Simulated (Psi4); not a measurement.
# HF (hydrogen fluoride) at BHLYP/cc-pVTZ

What is the energy change on altering one bond length of HF (hydrogen fluoride) at BHLYP/cc-pVTZ? 

The calculation is run with Psi4 1.11.

1 further run of the same task is left out (set aside as unsound or not needed).

**Experimental background.**

NIST CCCBDB quotes, for the gas: dipole moment 1.82 D.

The results are compared with them further down.

## 1. The system as given

HF: 2 atoms, total charge 0, spin state singlet. SMILES: `F`. The shape is that of a PBE0-D4/def2-TZVP optimisation.

Bond lengths: F1–H2 0.920 Å.

## 2. Energy and gradient at BHLYP/cc-pVTZ

Input file fh.json:

```json
{
  "schema_name": "qcschema_input",
  "schema_version": 1,
  "molecule": {
    "schema_name": "qcschema_molecule",
    "schema_version": 2,
    "symbols": ["F", "H"],
    "geometry": [-0.73699319, 0.2732544, -0.37114221, 0.73699319, -0.2732544, 0.37114221],
    "molecular_charge": 0,
    "molecular_multiplicity": 1,
    "fix_symmetry": "c1",
    "fix_com": true,
    "fix_orientation": true
  },
  "driver": "gradient",
  "model": {
    "method": "bhhlyp",
    "basis": "cc-pVTZ"
  },
  "keywords": {
    "puream": true,
    "e_convergence": 1e-09,
    "d_convergence": 1e-08,
    "scf_type": "pk",
    "dft_radial_points": 99,
    "dft_spherical_points": 590
  }
}
```

On the command line:

```bash
$ psi4 --qcschema fh.json -n 1 --memory 1600MB
```

stdout:

```text
[...]
  Running in c1 symmetry.
[...]
  Nuclear repulsion =    5.176952304055543
[...]
  Multiplicity = 1
[...]
  Nalpha       = 5
  Nbeta        = 5
[...]
    Number of basis functions: 44
[...]
   @RKS iter   1:  -100.39491570563501   -2.72132e-01   9.01339e-03 DIIS/ADIIS
[...]
   @RKS iter   8:  -100.44334584800008   -5.38591e-12   6.23039e-09 DIIS
[...]
    Orbital Energies [Eh]
    ---------------------
    Doubly Occupied:
       1A    -25.290236     2A     -1.352548     3A     -0.633438
       4A     -0.504513     5A     -0.504513
[...]
  @RKS Final Energy:  -100.44334584800008
   => Energetics <=
    Nuclear Repulsion Energy =              5.1769523040555434
    One-Electron Energy =                -150.6430809789341083
    Two-Electron Energy =                  50.6241409123285138
    DFT Exchange-Correlation Energy =      -5.6013580854500162
    Empirical Dispersion Energy =           0.0000000000000000
    VV10 Nonlocal Energy =                  0.0000000000000000
    Total Energy =                       -100.4433458480000780
[...]
 Multipole Moments:
 ------------------------------------------------------------------------------------
     Multipole            Electronic (a.u.)      Nuclear  (a.u.)        Total (a.u.)
 ------------------------------------------------------------------------------------
 L = 1.  Multiply by 2.5417464519 to convert [e a0] to [Debye]
 Dipole X            :          6.5245211           -5.8959455            0.6285756
 Dipole Y            :         -2.4190917            2.1860352           -0.2330565
 Dipole Z            :          3.2856819           -2.9691377            0.3165442
 Magnitude           :                                                    0.7413655
[...]
  -Total Gradient:
     Atom            X                  Y                   Z
    ------   -----------------  -----------------  -----------------
       1       -0.010182391045     0.003775317321    -0.005127747674
       2        0.010182340913    -0.003775298734     0.005127722428
[...]
```

The result, in JSON:

```text
{
 "driver": "gradient",
 "model": {
  "method": "bhhlyp",
  "basis": "cc-pVTZ"
 },
 "success": true,
 "return_result": [-0.010182391044703837, 0.0037753173207785706, -0.005127747673562791, 0.01018234091316575, -0.0037752987335205046, 0.005127722427746242],
 "properties": {
  "calcinfo_nbasis": 44,
  "calcinfo_nmo": 44,
  "calcinfo_nalpha": 5,
  "calcinfo_nbeta": 5,
  "calcinfo_natom": 2,
  "nuclear_repulsion_energy": 5.176952304055543,
  "return_energy": -100.44334584800008,
  "return_gradient": [-0.010182391044703837, 0.0037753173207785706, -0.005127747673562791, 0.01018234091316575, -0.0037752987335205046, 0.005127722427746242],
  "scf_one_electron_energy": -150.6430809789341,
  "scf_two_electron_energy": 50.624140912328514,
  "scf_xc_energy": -5.601358085450016,
  "scf_dipole_moment": [0.6285755944603224, -0.23305649122604688, 0.3165442210939098],
  "scf_total_energy": -100.44334584800008,
  "scf_total_gradient": [-0.010182391044703837, 0.0037753173207785706, -0.005127747673562791, 0.01018234091316575, -0.0037752987335205046, 0.005127722427746242],
  "scf_iterations": 8
 }
}
```

Run time: 2.5 s. Hardware: 1 thread of Intel Xeon 6975P-C (Granite Rapids), shared host; peak memory 0.38 GiB.

## 3. The distorted shape, same level

Input file job.py:

```python
import psi4

psi4.set_memory(1600000000)
psi4.set_num_threads(1)
psi4.set_output_file('psi4.out', False)

geom = psi4.geometry("""
F
H 1 1.058
units angstrom
symmetry c1
no_reorient
no_com
""")

psi4.set_options({
    'basis': 'cc-pVTZ',
    'reference': 'rks',
    'puream': True,
    'e_convergence': 1e-09,
    'd_convergence': 1e-08,
    'scf_type': 'pk',
    'dft_radial_points': 99,
    'dft_spherical_points': 590,
})

energy_value = psi4.gradient('BHHLYP')
print('gradient / Eh bohr^-1')
print(energy_value.np.round(6))
for k, v in sorted(psi4.core.scalar_variables().items()):
    print(f'{k:45s} {v:18.10f}')
```

On the command line:

```bash
$ python job.py
```

psi4.out:

```text
[...]
  Running in c1 symmetry.
[...]
  Nuclear repulsion =    4.501507463166352
[...]
  Multiplicity = 1
[...]
  Nalpha       = 5
  Nbeta        = 5
[...]
    Number of basis functions: 44
[...]
   @RKS iter   1:  -100.36868782042262   -3.18105e-01   9.17160e-03 DIIS/ADIIS
[...]
   @RKS iter   8:  -100.42491146972962   -2.50964e-11   6.21116e-09 DIIS
[...]
    Orbital Energies [Eh]
    ---------------------
    Doubly Occupied:
       1A    -25.290883     2A     -1.314046     3A     -0.593897
       4A     -0.492071     5A     -0.492071
[...]
  @RKS Final Energy:  -100.42491146972962
   => Energetics <=
    Nuclear Repulsion Energy =              4.5015074631663516
    One-Electron Energy =                -149.4808096482447866
    Two-Electron Energy =                  50.1253593510507187
    DFT Exchange-Correlation Energy =      -5.5709686357018970
    Empirical Dispersion Energy =           0.0000000000000000
    VV10 Nonlocal Energy =                  0.0000000000000000
    Total Energy =                       -100.4249114697296221
[...]
 Multipole Moments:
 ------------------------------------------------------------------------------------
     Multipole            Electronic (a.u.)      Nuclear  (a.u.)        Total (a.u.)
 ------------------------------------------------------------------------------------
 L = 1.  Multiply by 2.5417464519 to convert [e a0] to [Debye]
 Dipole X            :         -0.0000000            0.0000000           -0.0000000
 Dipole Y            :          0.0000000            0.0000000            0.0000000
 Dipole Z            :         -0.1579599            0.9921564            0.8341964
 Magnitude           :                                                    0.8341964
[...]
  -Total Gradient:
     Atom            X                  Y                   Z
    ------   -----------------  -----------------  -----------------
       1       -0.000000000000     0.000000000000    -0.111878330551
       2       -0.000000000000     0.000000000000     0.111878419665
[...]
```

On the terminal:

```text
gradient / Eh bohr^-1
[[-0.        0.       -0.111878]
 [-0.        0.        0.111878]]
CURRENT ENERGY                                   -100.4249114697
CURRENT REFERENCE ENERGY                         -100.4249114697
DD SOLVATION ENERGY                                 0.0000000000
DFT FUNCTIONAL TOTAL ENERGY                      -100.4249114697
DFT TOTAL ENERGY                                 -100.4249114697
DFT VV10 ENERGY                                     0.0000000000
DFT XC ENERGY                                      -5.5709686357
GRID ELECTRONS ALPHA                                4.9999999986
GRID ELECTRONS BETA                                 4.9999999986
GRID ELECTRONS TOTAL                                9.9999999973
NUCLEAR REPULSION ENERGY                            4.5015074632
ONE-ELECTRON ENERGY                              -149.4808096482
PCM POLARIZATION ENERGY                             0.0000000000
PE ENERGY                                           0.0000000000
SCF ITERATION ENERGY                             -100.4249114697
SCF ITERATIONS                                      8.0000000000
SCF TOTAL ENERGY                                 -100.4249114697
TWO-ELECTRON ENERGY                                50.1253593511
XC GRID RADIAL POINTS                              99.0000000000
XC GRID SPHERICAL POINTS                          590.0000000000
XC GRID TOTAL POINTS                           114168.0000000000
```

Wall time 3.6 s (1 thread of Intel Xeon 6975P-C (Granite Rapids), shared host); peak memory 0.38 GiB.

## 4. Summary of results

Level: BHLYP/cc-pVTZ.

| quantity | value |
| --- | --- |
| first shape: total energy | -100.44335 Eh |
| first shape: dipole moment | 1.88 D |
| first shape: HOMO energy | -13.73 eV |
| first shape: LUMO energy | 1.66 eV |
| first shape: HOMO–LUMO gap | 15.38 eV |
| first shape: largest force on an atom | 0.618 eV/Å |
| distorted shape: total energy | -100.42491 Eh |
| distorted shape: dipole moment | 2.12 D |
| distorted shape: HOMO energy | -13.39 eV |
| distorted shape: LUMO energy | 0.76 eV |
| distorted shape: HOMO–LUMO gap | 14.15 eV |
| distorted shape: largest force on an atom | 5.753 eV/Å |
| energy change with the F1–H2 bond stretched from 0.920 to 1.058 Å | 0.502 eV |

**Reading.** With the F1–H2 bond stretched from 0.920 to 1.058 Å the energy rises by 0.50 eV (48.4 kJ/mol). The first shape isn't relaxed at this level, so the change isn't measured from a minimum. The largest force (first shape) is 0.62 eV/Å: the shape isn't a stationary point for this species at this level. Experiment gives 1.82 D for the dipole moment (NIST CCCBDB), so the computed value is 0.06 D (4 %) too high.
